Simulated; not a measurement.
# Property card for Ni

Ni:
```xyz
1
Lattice="0.0000 1.7394 1.7394 1.7394 0.0000 1.7394 1.7394 1.7394 0.0000" Properties=species:S:1:pos:R:3 pbc="T T T"
Ni     0.0000     0.0000     0.0000
```
Starting moments (μB, in the order of the atoms Ni): 0.8.

Space group Fm-3m (No. 225), fcc (Cu type); conventional cell a = b = c = 3.4788 Å, α = β = γ = 90.00°.

Method: DFT-r²SCAN with PAW potentials. Geometry: relaxed at this level of theory. Other levels are named where they apply.

**Cell and energy**

- Volume per atom = 10.52 Å³
- Density = 9.26 g/cm³

**Electronic structure**

Electronic character: metallic (no gap)
Density of states at the Fermi level: 1.1 states/eV per atom (mean over ±0.08 eV)

**Magnetism**

- Magnetic order = ferromagnetic
- Net moment = 0.75 μB per atom

Measured values beside these (the calculation is for a static lattice, so differences also hold thermal and zero-point effects unless the basis says static lattice):

| quantity | measured | r²SCAN | basis and source |
|---|---|---|---|
| a (Å) | 3.508 | 3.479 | static lattice; 0 K; static lattice: zero-point anharmonic expansion removed; as given in Daniel Mejia-Rodriguez, S. B. Trickey, Physical review. B. (2018), arXiv:1807.09216 |

Symmetry was held in the r²SCAN relaxation. The final state is ferromagnetic, chosen from 3 collinear starts compared on coarse meshes (ties went to the first, and starts can fall back to one state), not a proven ground state. Textbook magnetic order: ferromagnetic. Other orbital occupations within this spin state were not tried. For itinerant 3d metals, meta-GGAs of the SCAN family and hybrids are commonly reported to give too large moments.

Potentials: the later of the program's two PAW sets.
